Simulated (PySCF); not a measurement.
## Computed NMR parameters against published values

Numbering as in the mapped SMILES `[CH3:1][CH2:2][O:3][CH3:4]`. Each H is labelled by its parent atom.

Measured values that the calculation should reproduce: δ 13C C4 57.6 ppm (measured; unspecified (compiled from literature); RSC Adv. 2025, Origin of 13C NMR chemical shifts elucidated based on molecular orbital theory (ESI)).
δ 17O O3 -22.5 ppm (measured; liquid, neat; K. Matsuzaki, S. Hayashi, W. Nakanishi, RSC Adv. 2024, ESI (observed values from its refs S1-S5)).

- σ from GIAO-PBE0/pcSseg-1
- geometry: GFN2-xTB
- program: PySCF
- one averaged value for each set of equivalent atoms, relativity neglected, gas phase, single conformer

Problem. What does the calculation give, and how does it compare?

Solution. 
Reference values: measured (unspecified (compiled from literature); RSC Adv. 2025, Origin of 13C NMR chemical shifts elucidated based on molecular orbital theory (ESI)).
```json
{"atoms": "C4", "quantity": "δ 13C", "reference": "57.6", "computed": "58.2", "computed, scaled": "54.7"}
```

Reference values: measured (liquid, neat; K. Matsuzaki, S. Hayashi, W. Nakanishi, RSC Adv. 2024, ESI (observed values from its refs S1-S5)).
| atoms | quantity | reference | computed | computed, scaled |
| --- | --- | --- | --- | --- |
| O3 | δ 17O vs H2O | -22.5 | – | -10.5 |

Computed shifts are σ(ref) − σ with the named reference compound (TMS for H and C) calculated as an isolated molecule at the same level. The measured values may be among those fitted. Expected solution values come from regression of measured δ (H and C: mostly CDCl3, vs TMS) on computed σ: 13C (scatter 2.1 ppm rms, 2.3 ppm with the 2 outliers that the fit left out); 17O (scatter 11.6 ppm rms vs liquid water, solution or neat liquid). Occasional misses reach two or three times the rms, and more in compound classes unlike the fitted ones.

2 of the 5 published NMR values on file for this molecule are compared. The rest: values from further sources.

The PBE0/pcSseg-1 NMR shielding run behind this (12 atoms in its input) took 5 s of wall time on one thread (processor not recorded).
